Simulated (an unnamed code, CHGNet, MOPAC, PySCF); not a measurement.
Ladder of methods for the equilibrium lattice constant a of zinc-blende InSb

Reference value: 6.468 Å (measured, static lattice: zero-point anharmonic expansion removed; as tabulated in Mejia-Rodriguez and Trickey (2018), arXiv:1807.09216).

```json
[
 {"level (code)": "PM6 semi-empirical Hartree-Fock (MOPAC)", "value (Å)": "6.452", "error (%)": "-0.25"},
 {"level (code)": "CHGNet-r²SCAN", "value (Å)": "6.561", "error (%)": "+1.44"},
 {"level (code)": "LDA (unnamed code)", "value (Å)": "6.450", "error (%)": "-0.28"},
 {"level (code)": "PBE (unnamed code)", "value (Å)": "6.635", "error (%)": "+2.58"},
 {"level (code)": "PBE-D3(BJ) (unnamed code)", "value (Å)": "6.545", "error (%)": "+1.19"},
 {"level (code)": "r²SCAN+SOC (unnamed code)", "value (Å)": "6.556", "error (%)": "+1.36"},
 {"level (code)": "MP2 (PySCF)", "value (Å)": "6.567 ± 0.02", "error (%)": "+1.53"}
]
```

Once the reference is moved by up to 0.10 % (a margin picked here for doubts on the reference and the settings) and values within 0.10 % count as equal, the nearest can be PM6 semi-empirical Hartree-Fock (MOPAC) (-0.25 %) or LDA (-0.28 %). Among them PBE (+2.58 %) misses by most. Within 2 %: PM6 semi-empirical Hartree-Fock (MOPAC), CHGNet-r²SCAN, LDA, PBE-D3(BJ), r²SCAN+SOC, MP2.

Published values of wave-function and many-body methods: 6.463 Å (published RPA@PBE value, static lattice, standard PAW; Klimeš et al. (2015), arXiv:1508.02562).

A ± on a computed value is a rough bar: the spread of its extrapolation, a floor set from checks against published values, or a statistical error. PM6 semi-empirical Hartree-Fock (MOPAC): the method was fitted mainly to molecules. PM6 semi-empirical Hartree-Fock (MOPAC): the run uses a supercell at the zone centre in place of a k mesh. LDA, PBE, PBE-D3(BJ), r²SCAN+SOC: the gap of the solid is closed in this run. MP2: the In 4d shell is left out of the correlation, and the bar covers neither this nor the pseudopotentials' error, so the miss isn't that of MP2 alone. Cutoffs differ between the levels. The unnamed code's density-functional and Hartree–Fock values are scalar-relativistic unless marked +SOC, with PAW data made under PBE.

Machine-learned potentials (CHGNet-r²SCAN) are trained on DFT data: a solid inside that data is no test of them.

Differences are worked out from the printed values.

The unnamed code is a first-principles code.
